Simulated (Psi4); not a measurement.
**B3LYP/def2-SVPD run of CHCl2F (dichlorofluoromethane)**

What is the energy change on altering one bond length of CHCl2F (dichlorofluoromethane) at B3LYP/def2-SVPD? 

Program for the calculation: Psi4 1.11.

1 further run of the same task is left out (set aside as unsound or not needed).

**What was measured.**

From NIST CCCBDB, for the gas: dipole moment 1.29 D.

The runs below are set against these values where they give the same quantity.

### Step 1. The molecule

CHCl2F has 5 atoms, charge 0, and is taken as a singlet. SMILES: `FC(Cl)Cl`. The coordinates come from a PBE0-D4/def2-TZVP relaxation.

Bond lengths: F1–C2 1.340 Å, C2–Cl3 1.759 Å, C2–Cl4 1.759 Å, C2–H5 1.088 Å. Angles: F1–C2–Cl3 109.4°, F1–C2–Cl4 109.4°, Cl3–C2–Cl4 111.6°, F1–C2–H5 109.7°, Cl3–C2–H5 108.4°, Cl4–C2–H5 108.4°.

### Step 2. Energy and gradient at B3LYP/def2-SVPD

Contents of chcl2f.xyz:

```xyz
5
CHCl2F
F     -0.590600     0.132500     1.230400
C      0.006400     0.099400     0.030700
Cl     1.459900    -0.886800     0.126900
Cl    -1.120400    -0.525200    -1.167100
H      0.294600     1.106400    -0.262500
```

Contents of chcl2f_ase.py:

```python
import numpy as np
from ase.calculators.psi4 import Psi4
from ase.io import read

mol = read('chcl2f.xyz')
calc = Psi4(atoms=mol, method='b3lyp', basis='def2-SVPD', memory='1600MB', num_threads=1, charge=0, multiplicity=1, label='psi4-calc')
calc.psi4.set_options({'puream': True, 'e_convergence': 1e-09, 'd_convergence': 1e-08, 'scf_type': 'pk', 'dft_radial_points': 99, 'dft_spherical_points': 590})
mol.calc = calc

forces = mol.get_forces()
print(f'energy: {mol.get_potential_energy():.6f} eV')
print('forces / eV A^-1')
print(np.round(forces, 5))
```

Launch:

```bash
$ python chcl2f_ase.py
```

psi4-calc.dat:

```text
[...]
  Running in c1 symmetry.
[...]
  Nuclear repulsion =  211.954260524294256
[...]
  Multiplicity = 1
[...]
  Nalpha       = 25
  Nbeta        = 25
[...]
    Number of basis functions: 105
[...]
   @RKS iter   1: -1058.54923402371469    2.26466e-02   3.13276e-03 DIIS/ADIIS
[...]
   @RKS iter  11: -1058.59184758519655   -1.81899e-12   1.96389e-09 DIIS
[...]
    Orbital Energies [Eh]
    ---------------------
    Doubly Occupied:
       1A   -101.547678     2A   -101.547621     3A    -24.748599
       4A    -10.399182     5A     -9.499166     6A     -9.499124
       7A     -7.268569     8A     -7.268554     9A     -7.258209
      10A     -7.258205    11A     -7.258030    12A     -7.258010
      13A     -1.262937    14A     -0.924981    15A     -0.859052
      16A     -0.686522    17A     -0.584539    18A     -0.545326
      19A     -0.539318    20A     -0.430433    21A     -0.425903
      22A     -0.368315    23A     -0.346371    24A     -0.343408
      25A     -0.330564
[...]
  @RKS Final Energy: -1058.59184758519655
   => Energetics <=
    Nuclear Repulsion Energy =            211.9542605242942557
    One-Electron Energy =               -1882.4450354208522640
    Two-Electron Energy =                 670.5019026636516628
    DFT Exchange-Correlation Energy =     -58.6029753522901871
    Empirical Dispersion Energy =           0.0000000000000000
    VV10 Nonlocal Energy =                  0.0000000000000000
    Total Energy =                      -1058.5918475851965468
[...]
 Multipole Moments:
 ------------------------------------------------------------------------------------
     Multipole            Electronic (a.u.)      Nuclear  (a.u.)        Total (a.u.)
 ------------------------------------------------------------------------------------
 L = 1.  Multiply by 2.5417464519 to convert [e a0] to [Debye]
 Dipole X            :         -0.3777832            0.5410048            0.1632216
 Dipole Y            :         -0.9780244            1.4021284            0.4241040
 Dipole Z            :          0.4799347           -0.6868901           -0.2069554
 Magnitude           :                                                    0.4993356
[...]
  -Total Gradient:
     Atom            X                  Y                   Z
    ------   -----------------  -----------------  -----------------
       1        0.003632164965    -0.000870569691    -0.007484214794
       2       -0.000228704078    -0.003056939226    -0.000401127806
       3       -0.010475906110     0.005968997771    -0.001339600032
       4        0.008376779717     0.003322057585     0.008113760049
       5       -0.001311448291    -0.005370560301     0.001123412260
[...]
```

On the terminal:

```text
energy: -28805.751407 eV
forces / eV A^-1
[[-0.18677  0.04477  0.38485]
 [ 0.01176  0.15719  0.02063]
 [ 0.53869 -0.30694  0.06889]
 [-0.43075 -0.17083 -0.41723]
 [ 0.06744  0.27617 -0.05777]]
```

Run time: 30 s. Hardware: 1 thread of Intel Xeon Platinum 8259CL at 2.50GHz (Skylake/Cascade Lake), shared host; peak memory 0.65 GiB.

### Step 3. The distorted shape at the same level

Contents of chcl2f.json:

```json
{
  "schema_name": "qcschema_input",
  "schema_version": 1,
  "molecule": {
    "schema_name": "qcschema_molecule",
    "schema_version": 2,
    "symbols": ["F", "C", "Cl", "Cl", "H"],
    "geometry": [-1.68018573, 0.28166557, 3.4587336, 0.01209425, 0.18783878, 0.05801459, 2.75881117, -1.67580913, 0.23980625, -2.11724915, -0.99248416, -2.20549936, 0.55671332, 2.09079298, -0.49605311],
    "molecular_charge": 0,
    "molecular_multiplicity": 1,
    "fix_symmetry": "c1",
    "fix_com": true,
    "fix_orientation": true
  },
  "driver": "gradient",
  "model": {
    "method": "b3lyp",
    "basis": "def2-SVPD"
  },
  "keywords": {
    "puream": true,
    "e_convergence": 1e-09,
    "d_convergence": 1e-08,
    "scf_type": "pk",
    "dft_radial_points": 99,
    "dft_spherical_points": 590,
    "scf_properties": ["QUADRUPOLE", "DIPOLE", "MAYER_INDICES"]
  }
}
```

Launch:

```bash
$ psi4 --qcschema chcl2f.json -n 1 --memory 1600MB
```

stdout, shortened:

```text
[...]
  Running in c1 symmetry.
[...]
  Nuclear repulsion =  193.149095605639644
[...]
  Multiplicity = 1
[...]
  Nalpha       = 25
  Nbeta        = 25
[...]
    Number of basis functions: 105
[...]
   @RKS iter   1: -1058.37172391225295   -2.72729e-01   5.11930e-03 ADIIS/DIIS
[...]
   @RKS iter  12: -1058.50152978798224   -4.77485e-12   6.24107e-09 DIIS
[...]
  @RKS Final Energy: -1058.50152978798224
   => Energetics <=
    Nuclear Repulsion Energy =            193.1490956056396442
    One-Electron Energy =               -1844.8485331898282311
    Two-Electron Energy =                 651.6467890659673685
    DFT Exchange-Correlation Energy =     -58.4488812697610172
    Empirical Dispersion Energy =           0.0000000000000000
    VV10 Nonlocal Energy =                  0.0000000000000000
    Total Energy =                      -1058.5015297879822356
[...]
 Multipole Moments:
 ------------------------------------------------------------------------------------
     Multipole            Electronic (a.u.)      Nuclear  (a.u.)        Total (a.u.)
 ------------------------------------------------------------------------------------
 L = 1.  Multiply by 2.5417464519 to convert [e a0] to [Debye]
 Dipole X            :          4.2818093           -3.5858384            0.6959709
 Dipole Y            :         39.7220010          -39.6081701            0.1138309
 Dipole Z            :          1.0801670           -2.4361460           -1.3559791
 Magnitude           :                                                    1.5284019
 L = 2.  Multiply by 1.3450342976 to convert [e a0^2] to [Debye ang]
 Quadrupole XX       :       -258.0068511          231.3123357          -26.6945154
 Quadrupole XY       :         46.0853497          -45.9540313            0.1313184
[...]
  -Total Gradient:
     Atom            X                  Y                   Z
    ------   -----------------  -----------------  -----------------
       1       -0.034892530660     0.000610786185     0.069748495995
       2        0.011285694517     0.026573377097    -0.015080729312
       3        0.017452632861    -0.009437273752    -0.013064248333
       4       -0.001782675965    -0.006746167105    -0.022711364753
       5        0.007946560136    -0.010992195821    -0.018909079547
[...]
```

The result, in JSON:

```text
{
 "driver": "gradient",
 "model": {
  "method": "b3lyp",
  "basis": "def2-SVPD"
 },
 "success": true,
 "return_result": [-0.034892530659628274, 0.0006107861853772761, 0.06974849599483371, 0.011285694517392739, 0.02657337709690487, -0.01508072931241336, 0.01745263286134613, -0.009437273752129355, -0.013064248332624576, -0.0017826759649258173, -0.006746167105477624, -0.022711364752680013, 0.007946560135756814, -0.010992195821190986, -0.01890907954654983],
 "properties": {
  "calcinfo_nbasis": 105,
  "calcinfo_nmo": 105,
  "calcinfo_nalpha": 25,
  "calcinfo_nbeta": 25,
  "calcinfo_natom": 5,
  "nuclear_repulsion_energy": 193.14909560563964,
  "return_energy": -1058.5015297879822,
  "return_gradient": [-0.034892530659628274, 0.0006107861853772761, 0.06974849599483371, 0.011285694517392739, 0.02657337709690487, -0.01508072931241336, 0.01745263286134613, -0.009437273752129355, -0.013064248332624576, -0.0017826759649258173, -0.006746167105477624, -0.022711364752680013, 0.007946560135756814, -0.010992195821190986, -0.01890907954654983],
  "scf_one_electron_energy": -1844.8485331898282,
  "scf_two_electron_energy": 651.6467890659674,
  "scf_xc_energy": -58.44888126976102,
  "scf_dipole_moment": [0.6959709362917241, 0.11383089031529181, -1.3559790774492724],
  "scf_total_energy": -1058.5015297879822,
  "scf_total_gradient": [-0.034892530659628274, 0.0006107861853772761, 0.06974849599483371, 0.011285694517392739, 0.02657337709690487, -0.01508072931241336, 0.01745263286134613, -0.009437273752129355, -0.013064248332624576, -0.0017826759649258173, -0.006746167105477624, -0.022711364752680013, 0.007946560135756814, -0.010992195821190986, -0.01890907954654983],
  "scf_iterations": 12
 }
}
```

Wall time 32 s (1 thread of Intel Xeon Platinum 8259CL at 2.50GHz (Skylake/Cascade Lake), shared host); peak memory 0.63 GiB.

### Step 4. What came out

At B3LYP/def2-SVPD:

| quantity | value |
| --- | --- |
| first shape: total energy | -1058.59185 Eh |
| first shape: dipole moment | 1.27 D |
| first shape: HOMO energy | -9.00 eV |
| first shape: LUMO energy | -0.81 eV |
| first shape: HOMO–LUMO gap | 8.19 eV |
| first shape: largest force on an atom | 0.624 eV/Å |
| distorted shape: total energy | -1058.50153 Eh |
| distorted shape: dipole moment | 3.88 D |
| distorted shape: HOMO energy | -9.52 eV |
| distorted shape: LUMO energy | -4.21 eV |
| distorted shape: HOMO–LUMO gap | 5.31 eV |
| distorted shape: largest force on an atom | 4.010 eV/Å |
| energy change with the F1–C2 bond stretched from 1.340 to 2.011 Å | 2.458 eV |

In words: With the F1–C2 bond stretched from 1.340 to 2.011 Å the energy rises by 2.46 eV (57 kcal/mol). The first shape isn't relaxed at this level, so the change isn't measured from a minimum. The largest force (first shape) is 0.62 eV/Å: the shape isn't a stationary point for this species at this level. The measured dipole moment is 1.29 D (NIST CCCBDB); the computed value is 0.02 D (1.6 %) too low.
